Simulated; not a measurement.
Rock-salt AgBr, treated with r²SCAN+rVV10 (PAW).

Settings: plane-wave cutoff 560 eV, 10×10×10 k mesh, Fermi–Dirac smearing 0.01 eV, no spin polarisation, scalar-relativistic PAW data made under PBE.

A third-order Birch–Murnaghan fit to the energies gives V0 = 23.563 Å³/atom, B0 = 50.3 GPa, B′ = 5.2.

| V (Å³/atom) | P (GPa) |
|---|---|
| 22.152 | ___ |
| 22.624 | ___ |
| 23.095 | ___ |
| 23.566 | -0.01 |
| 24.038 | -0.95 |
| 24.509 | -1.79 |
| 24.980 | ___ |

Q: Estimate the withheld pressures from this fit; the answers are the runs' own values.

A: 
- 22.152, P (GPa): 3.65
- 22.624, P (GPa): 2.28
- 23.095, P (GPa): 1.06
- 24.980, P (GPa): -2.52

The formula P = (3/2) B0 (x^(7/3) − x^(5/3)) [1 + (3/4)(B′ − 4)(x^(2/3) − 1)] with x = V0/V meets the computed pressures within 0.01 GPa when these rounded values are put in.

Measured, for comparison: bulk modulus 43.8 GPa (195 K, no zero-point or thermal correction; as tabulated in Jochym and Parlinski (2001), arXiv:1301.6254); equilibrium volume per atom 24.04 Å³/atom (temperature not stated, no zero-point or thermal correction; as tabulated in Jana et al. (2018), arXiv:1803.03840). Computed (rounded) less measured: bulk modulus +15 %, equilibrium volume per atom -2.0 %. A static lattice is as a rule a little smaller and stiffer than an uncorrected measurement, which narrows the difference in the equilibrium volume per atom and would widen misses of the other sign.

The computed numbers hold no vibrational or temperature effects.

The program is a code for electronic structure.
